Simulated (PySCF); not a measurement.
# One shape, several levels: triplet CHN

Wanted: a comparison of 5 runs (U-r2SCAN/STO-3G, U-wB97X-V/STO-3G, UM06-2X/STO-3G, NEVPT2(4,4)/STO-3G, UCCSD(T)/STO-3G) of triplet CHN. Input form: a Python script.

The calculation is run with PySCF 2.14.0.

18 further runs of the same task are left out: 7 that didn't finish, 11 set aside as unsound or not needed.

**What is known from experiment.**

For gaseous hydrogen isocyanide in its ground vibrational state, the rotational constant B of HN¹³C is 43545.6000 ± 0.0047 MHz (one standard deviation), from a fit that combines the J = 1–0 frequency observed in the dark cloud LDN 1512 with laboratory data [1]. Hyperfine structure in the same astronomical transition gives ¹⁴N quadrupole couplings eQq of 272.5 ± 5.1 kHz for HN¹³C, with the other hyperfine parameters held fixed, and 288.2 ± 7.1 kHz for DNC [1]. An earlier laboratory value for HNC, quoted in the same paper, is 264.5 ± 4.6 kHz, which agrees with that for HN¹³C within the uncertainties [1]. Deuteration alters the zero-point averaging, which may explain part of the higher DNC value. The deuterium coupling in DNC is 265.9 ± 8.3 kHz [1].

A weak emission band near 3650 cm⁻¹, recovered by spectral reconstruction after photolysis of methyl cyanoformate at 193 nm, is tentatively assigned to the N–H stretch [2]. Anharmonicity places this fundamental roughly 170 cm⁻¹ below the harmonic wavenumber. The N–C stretch lies at 2027.6 cm⁻¹ in solid argon at 5 K, with a matrix-site variant at 2023.5 cm⁻¹ that weakens on annealing [4]. Circumstellar HNC around V4334 Sgr absorbs at 21.61 µm [3], a position that matches the bending fundamental, near 460 cm⁻¹.

Sources

[1] "Hyperfine structure in the J = 1-0 transitions of DCO+, DNC, and HN13C: astronomical observations and quantum-chemical calculations" (2009, arXiv:0909.0390)
[2] "Predissociation of methyl cyanoformate: The HCN and HNC channels" (2016, arXiv:1606.06230)
[3] "The infrared view of dust and molecules around V4334 Sgr (Sakurai's Object): a 20-year retrospective" (2020, arXiv:2002.00907)
[4] "Cyanides, Isocyanides, and Hydrides of Zn, Cd and Hg from Metal Atom and HCN Reactions: Matrix Infrared Spectra and Electronic Structure Calculations" (2021, doi:10.1002/cphc.202100011)

The runs below aren't set against these values.

## (1) The system as given

The species is CHN (3 atoms), meant as a triplet with charge 0. SMILES of the parent species: `[C-]#[NH+]`. The shape is that of a GFN2-xTB optimisation. That shape belongs to the parent species and isn't relaxed for this state.

Bond lengths: C1–N2 1.158 Å, N2–H3 0.998 Å. Angles: C1–N2–H3 180.0°.

## (2) The energy at U-r2SCAN/STO-3G (run 1)

Input file job.py:

```python
from pyscf import gto, dft

mol = gto.M(
    atom='''
C     -1.174899     1.664943    -0.455178
N      0.057221    -0.080219     0.022242
H      1.117679    -1.584724     0.432936
''',
    unit='bohr',
    basis='sto-3g',
    max_memory=1860,
    verbose=4,
    spin=2,
)

mf = dft.UKS(mol, xc='r2scan')
mf.conv_tol = 1e-10
mf.grids.level = 5
mf.kernel()
if not mf.converged:
    mf = mf.newton().run(mf.mo_coeff, mf.mo_occ)

etot = mf.e_tot
print('E(%s) = %.9f' % ('R2SCAN', etot))
```

Command:

```
OMP_NUM_THREADS=1 python job.py
```

Output:

```text
PySCF version 2.14.0

[INPUT] num. atoms = 3
[INPUT] num. electrons = 14
[INPUT] charge = 0
[INPUT] spin (= nelec alpha-beta = 2S) = 2
[INPUT] symmetry False subgroup None
[INPUT] Mole.unit = bohr
[INPUT] Symbol           X                Y                Z      unit          X                Y                Z       unit  Magmom
[INPUT]  1 C     -0.621729775933   0.881049893081  -0.240869824512 AA   -1.174899000000   1.664943000000  -0.455178000000 Bohr   0.0
[INPUT]  2 N      0.030280049186  -0.042450066683   0.011769959525 AA    0.057221000000  -0.080219000000   0.022242000000 Bohr   0.0
[INPUT]  3 H      0.591450255924  -0.838599826398   0.229099864987 AA    1.117679000000  -1.584724000000   0.432936000000 Bohr   0.0

nuclear repulsion = 24.3710997164766
number of shells = 7
number of NR pGTOs = 33
number of NR cGTOs = 11
basis = sto-3g
ecp = {}

[... 35 lines left out ...]
[... the frontier-level lines of each cycle are left out ...]
[... 3 lines left out ...]
[... 5 lines left out ...]
[... 5 lines left out ...]
[... 5 lines left out ...]
[... 5 lines left out ...]
[... 5 lines left out ...]

cycle= 6 E= -91.8831743825351  delta_E= -4.83e-05  |g|= 0.000485  |ddm|= 0.0236


cycle= 7 E= -91.8831747471658  delta_E= -3.65e-07  |g|= 6.58e-05  |ddm|= 0.0017


cycle= 8 E= -91.8831747509229  delta_E= -3.76e-09  |g|= 3.38e-06  |ddm|= 0.000142


cycle= 9 E= -91.8831747509497  delta_E= -2.69e-11  |g|= 7.25e-07  |ddm|= 1.97e-05


Extra cycle  E= -91.8831747509521  delta_E= -2.32e-12  |g|= 7.62e-07  |ddm|= 1.21e-05
converged SCF energy = -91.8831747509521  <S^2> = 2.0266288  2S+1 = 3.0177003
E(R2SCAN) = -91.883174751
```

Run time: 3.3 s. Hardware: 1 thread of Arm Neoverse V1, shared host; peak memory 0.17 GiB.

## (3) The energy at U-wB97X-V/STO-3G (run 2)

Input file input.py:

```python
from pyscf import gto, dft

molecule = gto.M(
    atom='''
C     -1.174899     1.664943    -0.455178
N      0.057221    -0.080219     0.022242
H      1.117679    -1.584724     0.432936
''',
    max_memory=1860,
    verbose=4,
    spin=2,
    basis='sto-3g',
    unit='bohr',
)

mf = dft.UKS(molecule, xc='wb97x-v')
mf.nlcgrids.level = 1
mf.grids.level = 5
mf.conv_tol = 1e-10
mf.kernel()
if not mf.converged:
    mf = mf.newton().run(mf.mo_coeff, mf.mo_occ)

energy = mf.e_tot
print('Final energy', energy)
```

Command:

```
OMP_NUM_THREADS=1 python input.py
```

Output:

```text
PySCF version 2.14.0

[INPUT] num. atoms = 3
[INPUT] num. electrons = 14
[INPUT] charge = 0
[INPUT] spin (= nelec alpha-beta = 2S) = 2
[INPUT] symmetry False subgroup None
[INPUT] Mole.unit = bohr
[INPUT] Symbol           X                Y                Z      unit          X                Y                Z       unit  Magmom
[INPUT]  1 C     -0.621729775933   0.881049893081  -0.240869824512 AA   -1.174899000000   1.664943000000  -0.455178000000 Bohr   0.0
[INPUT]  2 N      0.030280049186  -0.042450066683   0.011769959525 AA    0.057221000000  -0.080219000000   0.022242000000 Bohr   0.0
[INPUT]  3 H      0.591450255924  -0.838599826398   0.229099864987 AA    1.117679000000  -1.584724000000   0.432936000000 Bohr   0.0

nuclear repulsion = 24.3710997164766
number of shells = 7
number of NR pGTOs = 33
number of NR cGTOs = 11
basis = sto-3g
ecp = {}

[... 43 lines left out ...]
[... the frontier-level lines of each cycle are left out ...]
[... 3 lines left out ...]
[... 42 lines left out ...]
converged SCF energy = -91.8973511283852  <S^2> = 2.0123885  2S+1 = 3.0082477
Final energy -91.89735112838518
```

Wall time 8.7 s (1 thread of Arm Neoverse V1, shared host); peak memory 0.16 GiB.

Runs 3 to 4 aren't shown in full; the table further down has their settings and results.

## (4) The energy at UCCSD(T)/STO-3G (run 5)

Input file run.py:

```python
from pyscf import gto, cc

system = gto.M(
    atom='''
C     -0.621730     0.881050    -0.240870
N      0.030280    -0.042450     0.011770
H      0.591450    -0.838600     0.229100
''',
    max_memory=1860,
    spin=2,
    verbose=4,
    basis='sto-3g',
)

hf = system.UHF()
hf.conv_tol = 1e-10
hf.kernel()
if not hf.converged:
    hf = hf.newton().run(hf.mo_coeff, hf.mo_occ)

mycc = cc.CCSD(hf, frozen=2)
mycc.kernel()
e_t = mycc.ccsd_t()
energy = mycc.e_tot + e_t
print(f'total energy: {energy:.8f} hartree')
```

Command:

```
OMP_NUM_THREADS=1 python run.py
```

Output:

```text
PySCF version 2.14.0

[INPUT] num. atoms = 3
[INPUT] num. electrons = 14
[INPUT] charge = 0
[INPUT] spin (= nelec alpha-beta = 2S) = 2
[INPUT] symmetry False subgroup None
[INPUT] Mole.unit = angstrom
[INPUT] Symbol           X                Y                Z      unit          X                Y                Z       unit  Magmom
[INPUT]  1 C     -0.621730000000   0.881050000000  -0.240870000000 AA   -1.174899423426   1.664943202048  -0.455178331624 Bohr   0.0
[INPUT]  2 N      0.030280000000  -0.042450000000   0.011770000000 AA    0.057220907052  -0.080218873988   0.022242076486 Bohr   0.0
[INPUT]  3 H      0.591450000000  -0.838600000000   0.229100000000 AA    1.117678516374  -1.584724328060   0.432936255138 Bohr   0.0

nuclear repulsion = 24.3710962305918
number of shells = 7
number of NR pGTOs = 33
number of NR cGTOs = 11
basis = sto-3g
ecp = {}

[... 18 lines left out ...]
[... the frontier-level lines of each cycle are left out ...]
[... 3 lines left out ...]
[... 58 lines left out ...]
converged SCF energy = -91.4377150319916  <S^2> = 2.1841578  2S+1 = 3.1203576
[... 12 lines left out ...]
Init t2, MP2 energy = -0.071036828623007
[... 15 lines left out ...]
UCCSD converged
[... 2 lines left out ...]
total energy: -91.53944716 hartree
```

It took 0.89 s on 1 thread of Arm Neoverse V1, shared host; peak memory 0.12 GiB.

## (5) The series

```tsv
run	level	nlc grid	integration grid	energy (Eh)	dipole moment (D) of the reference	⟨S²⟩	wall time
1	U-r2SCAN/STO-3G	–	5	-91.883175	0.74	2.027	3.3 s
2	U-wB97X-V/STO-3G	1	5	-91.897351	0.73	2.012	8.7 s
3	UM06-2X/STO-3G	–	5	-91.920877	0.72	2.016	3.3 s
4	NEVPT2(4,4)/STO-3G	–	–	-91.523822	0.44	–	0.82 s
5	UCCSD(T)/STO-3G	–	–	-91.539447	0.55	2.184	0.89 s
```

## (6) Outcome

| quantity | value |
| --- | --- |
| run 5: total energy | -91.53945 Eh |
| run 5: dipole moment (Hartree–Fock density) | 0.55 D |
| run 5: HOMO energy (Hartree–Fock orbitals) (highest over α and β) | -3.83 eV |
| run 5: LUMO energy (Hartree–Fock orbitals) (lowest over α and β) | 5.50 eV |
| run 5: correlation energy (2 core orbitals frozen) | -101.7 mEh |
| run 5: (T) correction | -0.93 mEh |
| run 5: ⟨S²⟩ of the reference determinant | 2.184 |
| run 5: T1 diagnostic | 0.041 |

In words: Over runs 1, 2, 3 the dipole moment (its size) runs from 0.72 D (UM06-2X/STO-3G) to 0.74 D (U-r2SCAN/STO-3G). Totals of different functionals can't be ranked against each other. In runs 1, 2, 3, 4, 5 the basis is minimal, so the values are rough. Spin contamination of the reference: run 5 ⟨S²⟩ = 2.18. All runs together took 17 s, the longest 8.7 s.
